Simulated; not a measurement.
Rock-salt RbF was calculated with BLYP (plane waves, PAW).

Settings: plane-wave cutoff 520 eV, 10×10×10 k mesh, Fermi–Dirac smearing 0.01 eV, scalar-relativistic PAW data made under PBE.

Computed points:

```tsv
V (Å³/atom)	E − E_lowest (meV/atom)	P (GPa)
22.984	7.35	1.694
23.473	3.16	1.065
23.962	0.78	0.507
24.451	0.00	0.012
24.940	0.65	-0.427
25.429	2.56	-0.817
25.918	5.59	-1.162
```

Estimate the bulk modulus and its pressure derivative from these points.

V0 = 24.463 Å³/atom, B0 = 23.2 GPa, B′ = 5.0 (fit to the energies at full precision).

Measured, for comparison: bulk modulus 30.1 GPa (4 K, zero-point motion not removed; as tabulated in Doll and Stoll (1998), arXiv:cond-mat/9801031). Computed (rounded) less measured: bulk modulus -23 %.

Computed values are for the static lattice.
